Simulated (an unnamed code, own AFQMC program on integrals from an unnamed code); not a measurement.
# N2 (triplet): AFQMC on the coupled-cluster ladder at distance N1–N2 = 1.515 Å, 6-31G, part 2 of 3

unnamed code, Gaussian basis, and an in-house AFQMC program on its integrals; all values are calculated; 6-31G, frozen cores. Earlier steps stand in the parts before.

### Step 15. Phaseless AFQMC, single-determinant trial on UHF

It reads the integrals that the CCSD(T) run on this determinant wrote.

Run with:

```console
$ afqmc ham --method phaseless --trial hf --walkers 4000 --populations 20 --least-time 40 --time-step 0.005 --steps-per-block 20 --equilibration-blocks 112 --max-blocks 4000 --target-error 0.0009500000000000001 --factor-cut 1e-05 --start spin_pure --seed 6619 --taylor-order 6
```

What it wrote:

```text
orbitals 16  electrons 6 4  factors 91 of 267
reference energy -108.68068253 Eh
CCSD correlation -0.18642098 Eh in 21 cycles, weight of the determinant in the CISD state 0.5204
energy of the start -108.698591 Eh
 block  time / (1/Eh)  mean weight  energy / Eh
     1     0.100  1.0009  -108.733625
     2     0.200  1.0012  -108.760162
     3     0.300  1.0011  -108.779955
     4     0.400  1.0014  -108.798230
     5     0.500  1.0009  -108.807426
     6     0.600  1.0007  -108.814399
     7     0.700  1.0005  -108.824514
     8     0.800  1.0006  -108.831262
     9     0.900  1.0003  -108.834507
    10     1.000  1.0003  -108.841762
    17     1.700  1.0000  -108.859710
    25     2.500  1.0002  -108.868340
    33     3.300  1.0000  -108.863826
    41     4.100  1.0001  -108.861551
    49     4.900  0.9998  -108.867232
    57     5.700  1.0000  -108.865644
    65     6.500  0.9999  -108.868101
    73     7.300  0.9999  -108.869750
    81     8.100  0.9999  -108.865593
    89     8.900  1.0004  -108.868526
    97     9.700  1.0003  -108.872518
   105    10.500  1.0002  -108.868293
   113    11.300  1.0000  -108.866102
   121    12.100  1.0000  -108.875887
   129    12.900  0.9996  -108.865534
   137    13.700  1.0002  -108.867362
   145    14.500  1.0000  -108.864491
   153    15.300  1.0000  -108.866356
   161    16.100  1.0001  -108.870437
   169    16.900  1.0000  -108.868539
   177    17.700  0.9999  -108.870619
   185    18.500  1.0005  -108.863426
   193    19.300  0.9998  -108.869497
   201    20.100  1.0002  -108.865060
   209    20.900  0.9999  -108.866383
   217    21.700  1.0000  -108.870542
   225    22.500  1.0002  -108.862505
   233    23.300  1.0002  -108.872572
   241    24.100  0.9996  -108.863557
   249    24.900  1.0000  -108.867199
   257    25.700  1.0000  -108.865741
   265    26.500  0.9995  -108.863249
   273    27.300  0.9999  -108.874620
   281    28.100  1.0001  -108.862096
   289    28.900  1.0001  -108.869373
   297    29.700  1.0001  -108.876512
   305    30.500  1.0000  -108.868211
   313    31.300  1.0002  -108.857648
   321    32.100  1.0002  -108.871220
   329    32.900  1.0001  -108.867469
   337    33.700  1.0002  -108.861357
   345    34.500  1.0003  -108.861687
error from the spread of 20 populations
energy -108.866150 +/- 0.000923 Eh
```

Energy -2962.3989 ± 0.0251 eV. Caveats: constraint bias not in the error; other roots.

### Step 16. Free-projection AFQMC, CISD trial on UHF

It reads the integrals that the CCSD(T) run on this determinant wrote.

Run with:

```console
$ afqmc ham --method free --trial cisd --walkers 4000 --time-step 0.03 --max-blocks 4000 --target-error 0.00038 --factor-cut 1e-05 --seed 3248 --times 0,0.21,0.42,0.81,1.2,1.8,2.4,3 --taylor-order 8
```

What it wrote:

```text
orbitals 16  electrons 6 4  factors 91 of 267
reference energy -108.68068253 Eh
CCSD correlation -0.18642098 Eh in 21 cycles, weight of the determinant in the CISD state 0.5204
repeat  energy at the last time / Eh  error
    10  -108.886650  0.000359
    20  -108.886403  0.000302
    30  -108.886173  0.000249
time / (1/Eh)  energy / Eh  error  mean overlap
  0.00  -108.866944  0.000133  1.9237
  0.21  -108.873809  0.000131  1.9242
  0.42  -108.877753  0.000131  1.9261
  0.81  -108.881850  0.000106  1.9341
  1.20  -108.883261  0.000158  1.9495
  1.80  -108.884700  0.000214  1.9699
  2.40  -108.885874  0.000242  1.9870
  3.00  -108.886114  0.000247  2.0161
energy -108.886114 +/- 0.000247 Eh
```

Energy -2962.9421 ± 0.0067 eV. The run doesn't count as converged. Caveats: remainder of the start not in the error; start not forgotten; start is not spin pure; other roots.

### Step 17. Phaseless AFQMC, CISD trial on UHF (settings varied)

It reads the integrals that the CCSD(T) run on this determinant wrote.

Run with:

```console
$ afqmc ham --method phaseless --trial cisd --walkers 20 --populations 1 --least-time 40 --time-step 0.02 --steps-per-block 5 --equilibration-blocks 100 --max-blocks 400 --target-error 0.00076 --factor-cut 1e-05 --start spin_pure --seed 37 --taylor-order 8
```

What it wrote:

```text
orbitals 16  electrons 6 4  factors 91 of 267
reference energy -108.68068253 Eh
CCSD correlation -0.18642098 Eh in 21 cycles, weight of the determinant in the CISD state 0.5204
energy of the start -108.828411 Eh
 block  time / (1/Eh)  mean weight  energy / Eh
     1     0.100  1.0036  -108.838906
     2     0.200  0.9988  -108.845664
     3     0.300  0.9967  -108.854253
     4     0.400  1.0110  -108.864131
     5     0.500  1.0151  -108.858652
     6     0.600  1.0052  -108.855926
     7     0.700  1.0007  -108.860582
     8     0.800  1.0059  -108.866648
     9     0.900  1.0050  -108.860711
    10     1.000  0.9953  -108.867994
    13     1.300  1.0093  -108.872862
    25     2.500  1.0000  -108.858025
    37     3.700  0.9943  -108.876006
    49     4.900  0.9950  -108.893523
    61     6.100  1.0049  -108.863542
    73     7.300  1.0104  -108.892777
    85     8.500  1.0016  -108.917106
    97     9.700  0.9997  -108.896704
   109    10.900  1.0085  -108.870754
   121    12.100  0.9455  -108.857054
   133    13.300  1.0081  -108.868539
   145    14.500  0.9940  -108.864555
   157    15.700  1.0048  -108.848637
   169    16.900  0.9971  -108.862669
   181    18.100  0.9973  -108.893000
   193    19.300  0.9911  -108.889879
   205    20.500  0.9859  -108.872564
   217    21.700  0.9972  -108.851575
   229    22.900  1.0119  -108.870205
   241    24.100  1.0073  -108.874896
   253    25.300  1.0043  -108.876421
   265    26.500  1.0179  -108.969802
   277    27.700  0.9927  -108.876669
   289    28.900  0.9876  -108.862096
   301    30.100  0.9965  -108.929456
   313    31.300  0.9953  -108.860842
   325    32.500  1.0131  -108.878249
   337    33.700  0.9963  -108.871367
   349    34.900  0.9999  -108.892781
   361    36.100  0.9991  -108.918084
   373    37.300  0.9969  -108.890972
   385    38.500  0.9944  -108.911244
   397    39.700  1.0007  -108.871424
   409    40.900  1.0043  -108.894436
   421    42.100  1.0005  -108.867549
   433    43.300  0.9959  -108.903706
   445    44.500  0.9858  -108.874151
   457    45.700  1.0011  -108.906387
   469    46.900  1.0035  -108.879784
   481    48.100  0.9923  -108.875853
   493    49.300  0.9906  -108.874978
blocks merged  error / Eh  count
     1  0.000969  400
     2  0.001279  200
     4  0.001642  100
     8  0.002093  50
    16  0.002617  25
    32  0.002904  12
energy -108.877455 +/- 0.002617 Eh
```

Energy -2962.7065 ± 0.0712 eV. The run doesn't count as converged. Caveats: constraint bias not in the error; error not settled; error above the target; other roots.

### Step 18. Phaseless AFQMC, single-determinant trial on UHF (settings varied)

It reads the integrals that the CCSD(T) run on this determinant wrote.

Run with:

```console
$ afqmc ham --method phaseless --trial hf --walkers 80 --populations 1 --least-time 40 --time-step 0.02 --steps-per-block 25 --equilibration-blocks 20 --max-blocks 40 --target-error 0.00076 --factor-cut 0.0001 --start determinant --seed 5072 --taylor-order 6
```

What it wrote:

```text
orbitals 16  electrons 6 4  factors 79 of 267
reference energy -108.68068253 Eh
CCSD correlation -0.18641908 Eh in 21 cycles, weight of the determinant in the CISD state 0.5204
energy of the start -108.680682 Eh
 block  time / (1/Eh)  mean weight  energy / Eh
     1     0.500  1.0048  -108.769780
     2     1.000  1.0059  -108.790314
     3     1.500  1.0113  -108.828285
     4     2.000  1.0027  -108.805036
     5     2.500  1.0018  -108.820520
     6     3.000  0.9988  -108.839852
     7     3.500  1.0044  -108.848253
     8     4.000  1.0010  -108.862730
     9     4.500  0.9973  -108.853168
    10     5.000  1.0003  -108.827267
    11     5.500  0.9920  -108.838026
    12     6.000  0.9947  -108.820870
    13     6.500  0.9985  -108.830249
    14     7.000  0.9994  -108.811081
    15     7.500  0.9946  -108.836506
    16     8.000  0.9968  -108.860254
    17     8.500  1.0058  -108.835137
    18     9.000  1.0022  -108.821507
    19     9.500  1.0014  -108.833911
    20    10.000  0.9985  -108.820409
    21    10.500  1.0047  -108.876390
    22    11.000  0.9979  -108.841800
    23    11.500  0.9943  -108.830934
    24    12.000  0.9941  -108.819119
    25    12.500  1.0042  -108.830797
    26    13.000  1.0018  -108.842802
    27    13.500  0.9990  -108.877601
    28    14.000  0.9989  -108.869637
    29    14.500  0.9971  -108.911850
    30    15.000  0.9948  -108.880507
    31    15.500  0.9914  -108.867064
    32    16.000  1.0035  -108.894387
    33    16.500  1.0045  -108.895778
    34    17.000  0.9943  -108.851430
    35    17.500  1.0004  -108.866855
    36    18.000  1.0009  -108.887465
    37    18.500  0.9949  -108.862283
    38    19.000  0.9975  -108.861559
    39    19.500  1.0025  -108.862130
    40    20.000  0.9945  -108.825328
    41    20.500  0.9970  -108.818921
    42    21.000  0.9932  -108.842846
    43    21.500  1.0029  -108.829597
    44    22.000  1.0039  -108.869090
    45    22.500  1.0054  -108.910919
    46    23.000  1.0032  -108.857169
    47    23.500  0.9893  -108.855396
    48    24.000  1.0013  -108.862657
    49    24.500  0.9990  -108.847873
    50    25.000  1.0008  -108.873763
    51    25.500  0.9967  -108.855581
    52    26.000  0.9959  -108.887301
    53    26.500  0.9885  -108.856029
    54    27.000  0.9966  -108.874395
    55    27.500  1.0097  -108.873333
    56    28.000  0.9964  -108.880987
    57    28.500  1.0010  -108.848431
    58    29.000  1.0094  -108.870425
    59    29.500  0.9972  -108.849187
    60    30.000  1.0114  -108.898635
blocks merged  error / Eh  count
     1  0.003708  40
     2  0.004119  20
     4  0.004819  10
energy -108.862999 +/- 0.004119 Eh
```

Energy -2962.3131 ± 0.1121 eV. The run doesn't count as converged. Caveats: constraint bias not in the error; error not settled; error above the target; other roots.

### Step 19. CCSD(T) on ROHF

File in.yaml:

```yaml
crystal:
  periodic: [false, false, false]
  atoms:
    - {symbol: N, position_ang: [0.000000, 0.000000, 0.000000]}
    - {symbol: N, position_ang: [0.000000, 0.000000, 1.515000]}
basis:
  gaussian: {orbitals: 6-31G}
magnetization: {spin_polarized: false, initial_magnetization: 2}
correlation: {method: ccsd_t, electrons: outside_noble_gas, hamiltonian_folder: ham}
```

Run with:

```console
$ dft run in.yaml --threads 1 --pin off --events-out ev --progress --plain --max-ram 24576MiB --backend cuda --devices 0, --max-vram 18GiB
```

What it wrote (excerpt; [...] marks lines left out):

```text
Functional definition: HF
  name "HF"
  cite "Fock, Z. Phys. 61, 126 (1930) doi:10.1007/BF01340294"
  parent pbe
[...]
267 factors; integrals over basis functions are off by at most 6.9e-5 eV
[...]
mean field -2955.88711107 eV, -108.6268477597 hartree, gradient 1.2e-6 eV, S^2 2.000000; 9 other end points of the search recorded, 0 dependent functions left out
[...]
determinant -2955.88711107 eV, -108.6268477597 hartree, with singles and doubles -2962.18547393 eV, -108.8583083254 hartree
[...]
second order -5.97564021 eV of doubles, -0.03172107 eV of singles
cycle   1  -5.59659870 eV  change    1.6e-1 eV  update   9.1e-2
[...]
cycle  14  -6.46280162 eV  change   -4.3e-6 eV  update   4.6e-6
perturbative correction -0.54531783 eV, -0.0200400605 hartree
WARN: the results are in doubt because among natural orbitals full CI differs from the method by -0.122 eV
Total energy: -2962.89523052 eV, -108.8843913990 hartree
In doubt: among natural orbitals full CI differs from the method by -0.122 eV
```

Wall time 14 s (1 × NVIDIA H100 80GB HBM3 with 1 thread of AMD EPYC 7R13 (Zen 3), shared host); peak host memory 1.5 GiB.

From the report: correlation -7.0081 eV; T1 0.021; largest double amplitude 0.41. Mind the lines of doubt at the end of the log.

This run also writes the integrals to the folder ham.

### Step 20. Full CI

File in.yaml:

```yaml
hamiltonian:
  integrals:
    folder: ../ham
correlation: {method: fci}
```

Same command.

What it wrote:

```text
Functional definition: HF
  name "HF"
  cite "Fock, Z. Phys. 61, 126 (1930) doi:10.1007/BF01340294"
  parent pbe
  exchange = exact_x
  correlation = 0
reference -2955.88711107 eV, -108.6268477597 hartree; 6, 4 occupied and 10, 12 virtual orbitals, 267 factors
state -2963.14318370 eV, -108.8935035104 hartree
Total energy: -2963.14318370 eV, -108.8935035104 hartree
```

It took 19 s on 1 × NVIDIA H100 80GB HBM3 with 1 thread of AMD EPYC 7R13 (Zen 3), shared host; peak host memory 1.5 GiB.

From the report: 1,823,200 determinants.

### Step 21. CCSDT(Q) on ROHF

File in.yaml:

```yaml
crystal:
  periodic: [false, false, false]
  atoms:
    - {symbol: N, position_ang: [0.000000, 0.000000, 0.000000]}
    - {symbol: N, position_ang: [0.000000, 0.000000, 1.515000]}
basis:
  gaussian: {orbitals: 6-31G}
magnetization: {spin_polarized: false, initial_magnetization: 2}
correlation: {method: ccsdt_q, electrons: outside_noble_gas}
```

Launched as before.

What it wrote (excerpt; [...] marks lines left out):

```text
Functional definition: HF
  name "HF"
  cite "Fock, Z. Phys. 61, 126 (1930) doi:10.1007/BF01340294"
  parent pbe
[...]
404 factors; integrals over basis functions are off by at most 2.0e-8 eV
[...]
mean field -2955.88714542 eV, -108.6268490221 hartree, gradient 1.2e-6 eV, S^2 2.000000; 9 other end points of the search recorded, 0 dependent functions left out
[...]
determinant -2955.88714542 eV, -108.6268490221 hartree, with singles and doubles -2962.18550000 eV, -108.8583092836 hartree
[...]
reference -2955.88714542 eV, -108.6268490221 hartree; 6, 4 occupied and 10, 12 virtual orbitals, 404 factors
second order -5.97566483 eV of doubles, -0.03172156 eV of singles
cycle   1  -5.59660673 eV  change    1.6e-1 eV  update   1.0e-1
[...]
cycle  23  -7.19645872 eV  change   -5.4e-8 eV  update   3.9e-7
perturbative correction -0.15382553 eV, -0.0056529841 hartree
WARN: these amplitudes may be one of several solutions (largest doubles amplitude 0.96, level shift 1.06 eV)
Total energy: -2963.23742968 eV, -108.8969669861 hartree
```

Run time: 16 s. Hardware: 1 × NVIDIA H100 80GB HBM3 with 1 thread of AMD EPYC 7R13 (Zen 3), shared host; peak host memory 1.5 GiB.

From the report: correlation -7.3503 eV; T1 0.020; largest double amplitude 0.96. The report flags that the cluster equations may have other roots.

### Step 22. CCSDTQ on ROHF

in.yaml: that of step 21 with these lines changed.

```diff
@@ -8,2 +8,2 @@
 magnetization: {spin_polarized: false, initial_magnetization: 2}
-correlation: {method: ccsdt_q, electrons: outside_noble_gas}
+correlation: {method: ccsdtq, electrons: outside_noble_gas}
```

Launched as before.

What it wrote (excerpt; [...] marks lines left out):

```text
Functional definition: HF
  name "HF"
  cite "Fock, Z. Phys. 61, 126 (1930) doi:10.1007/BF01340294"
  parent pbe
[...]
404 factors; integrals over basis functions are off by at most 2.0e-8 eV
[...]
mean field -2955.88714542 eV, -108.6268490221 hartree, gradient 1.2e-6 eV, S^2 2.000000; 9 other end points of the search recorded, 0 dependent functions left out
[...]
determinant -2955.88714542 eV, -108.6268490221 hartree, with singles and doubles -2962.18550000 eV, -108.8583092836 hartree
[...]
reference -2955.88714542 eV, -108.6268490221 hartree; 6, 4 occupied and 10, 12 virtual orbitals, 404 factors
second order -5.97566483 eV of doubles, -0.03172156 eV of singles
cycle   1  -5.59660616 eV  change    1.6e-1 eV  update   1.1e-1
[...]
cycle  27  -7.25012082 eV  change   -1.1e-6 eV  update   2.9e-7
WARN: these amplitudes may be one of several solutions (largest doubles amplitude 0.98, level shift 1.06 eV)
Total energy: -2963.13726624 eV, -108.8932860479 hartree
```

Run time: 36 s. Hardware: 1 × NVIDIA H100 80GB HBM3 with 1 thread of AMD EPYC 7R13 (Zen 3), shared host; peak host memory 1.5 GiB.

From the report: correlation -7.2501 eV; T1 0.020; largest double amplitude 0.98. The report flags that the cluster equations may have other roots.

### Step 23. Phaseless AFQMC, CISD trial on ROHF

It reads the integrals that the CCSD(T) run on this determinant wrote.

Run with:

```console
$ afqmc ham --method phaseless --trial cisd --walkers 4000 --populations 20 --least-time 60 --time-step 0.005 --steps-per-block 50 --equilibration-blocks 28 --max-blocks 4000 --target-error 0.00019 --factor-cut 1e-05 --start spin_pure --seed 5482 --release-times 0.24,0.51,0.99,1.62,2.4 --release-step 0.03 --release-every 3 --taylor-order 6
```

What it wrote:

```text
orbitals 16  electrons 6 4  factors 91 of 267
reference energy -108.62684776 Eh
CCSD correlation -0.23750481 Eh in 17 cycles, weight of the determinant in the CISD state 0.7148
energy of the start -108.864343 Eh
 block  time / (1/Eh)  mean weight  energy / Eh
     1     0.250  0.9999  -108.861753
     2     0.500  1.0000  -108.864096
     3     0.750  0.9999  -108.866539
     4     1.000  0.9999  -108.870558
     5     1.250  0.9998  -108.872736
     6     1.500  1.0001  -108.874666
     7     1.750  1.0002  -108.873466
     8     2.000  1.0001  -108.874346
     9     2.250  0.9998  -108.872793
    10     2.500  1.0001  -108.876048
    17     4.250  0.9997  -108.879080
    25     6.250  1.0000  -108.877136
    33     8.250  1.0001  -108.878923
    41    10.250  1.0003  -108.882454
    49    12.250  1.0000  -108.881760
    57    14.250  0.9999  -108.881382
    65    16.250  1.0001  -108.884146
    73    18.250  1.0000  -108.881377
    81    20.250  1.0001  -108.882115
    89    22.250  0.9997  -108.884732
    97    24.250  1.0000  -108.883321
   105    26.250  0.9994  -108.886235
   113    28.250  0.9998  -108.882634
   121    30.250  0.9999  -108.884256
   129    32.250  0.9999  -108.885049
   137    34.250  0.9994  -108.884354
   145    36.250  1.0000  -108.886401
   153    38.250  1.0000  -108.886145
   161    40.250  0.9998  -108.883972
   169    42.250  1.0001  -108.889385
   177    44.250  1.0000  -108.885182
   185    46.250  1.0001  -108.882934
   193    48.250  0.9999  -108.883383
   201    50.250  1.0000  -108.886402
   209    52.250  1.0001  -108.885753
   217    54.250  1.0002  -108.887000
   225    56.250  0.9998  -108.886070
   233    58.250  1.0001  -108.882865
   241    60.250  1.0001  -108.885846
   249    62.250  0.9999  -108.884862
   257    64.250  0.9998  -108.883357
   265    66.250  1.0002  -108.881766
   273    68.250  1.0000  -108.883285
   281    70.250  1.0001  -108.882732
   289    72.250  1.0002  -108.885828
   297    74.250  0.9995  -108.888860
   305    76.250  0.9997  -108.885411
   313    78.250  0.9999  -108.886096
   321    80.250  1.0005  -108.885988
error from the spread of 20 populations
released: time / (1/Eh)  energy / Eh  error  mean overlap
  0.24  -108.885190  0.000213  0.9999
  0.51  -108.885855  0.000231  1.0003
  0.99  -108.886661  0.000291  1.0030
  1.62  -108.887818  0.000907  1.0052
  2.40  -108.887406  0.000219  1.0102
energy -108.883999 +/- 0.000287 Eh
```

Energy -2962.8845 ± 0.0078 eV. Caveats: constraint bias not in the error; error above the target; large difference.

### Step 24. Phaseless AFQMC, single-determinant trial on ROHF

It reads the integrals that the CCSD(T) run on this determinant wrote.

Run with:

```console
$ afqmc ham --method phaseless --trial hf --walkers 4000 --populations 20 --least-time 40 --time-step 0.005 --steps-per-block 20 --equilibration-blocks 112 --max-blocks 4000 --target-error 0.0009500000000000001 --factor-cut 1e-05 --start spin_pure --seed 6619 --taylor-order 6
```

What it wrote:

```text
orbitals 16  electrons 6 4  factors 91 of 267
reference energy -108.62684776 Eh
CCSD correlation -0.23750481 Eh in 17 cycles, weight of the determinant in the CISD state 0.7148
energy of the start -108.626852 Eh
 block  time / (1/Eh)  mean weight  energy / Eh
     1     0.100  1.0011  -108.668998
     2     0.200  1.0014  -108.701691
     3     0.300  1.0013  -108.725471
     4     0.400  1.0016  -108.747793
     5     0.500  1.0011  -108.761548
     6     0.600  1.0009  -108.770757
     7     0.700  1.0006  -108.781806
     8     0.800  1.0007  -108.791119
     9     0.900  1.0004  -108.797176
    10     1.000  1.0006  -108.810006
    17     1.700  1.0002  -108.841260
    25     2.500  1.0003  -108.855088
    33     3.300  1.0000  -108.853566
    41     4.100  1.0001  -108.851791
    49     4.900  0.9999  -108.852584
    57     5.700  1.0002  -108.862636
    65     6.500  0.9997  -108.854916
    73     7.300  0.9999  -108.850217
    81     8.100  1.0002  -108.861867
    89     8.900  0.9999  -108.856636
    97     9.700  1.0001  -108.861768
   105    10.500  0.9995  -108.850263
   113    11.300  1.0002  -108.859850
   121    12.100  0.9999  -108.859684
   129    12.900  1.0000  -108.858012
   137    13.700  1.0000  -108.861466
   145    14.500  1.0001  -108.864920
   153    15.300  0.9997  -108.848885
   161    16.100  1.0001  -108.856120
   169    16.900  1.0003  -108.869443
   177    17.700  0.9999  -108.851097
   185    18.500  1.0005  -108.856135
   193    19.300  1.0002  -108.865850
   201    20.100  1.0003  -108.866672
   209    20.900  0.9999  -108.857635
   217    21.700  0.9999  -108.860960
   225    22.500  0.9999  -108.857542
   233    23.300  1.0002  -108.861942
   241    24.100  0.9996  -108.845026
   249    24.900  1.0001  -108.855693
   257    25.700  1.0000  -108.850074
   265    26.500  0.9996  -108.845650
   273    27.300  0.9999  -108.857896
   281    28.100  1.0001  -108.844271
   289    28.900  1.0001  -108.844996
   297    29.700  0.9994  -108.852370
   305    30.500  1.0000  -108.856140
   313    31.300  0.9999  -108.843639
   321    32.100  1.0002  -108.859824
   329    32.900  1.0000  -108.862426
   337    33.700  0.9998  -108.845582
   345    34.500  1.0002  -108.853553
error from the spread of 20 populations
energy -108.855551 +/- 0.001660 Eh
```

Energy -2962.1104 ± 0.0452 eV. Caveats: constraint bias not in the error; error above the target; large difference.

(Part 2 of 3 ends here.)
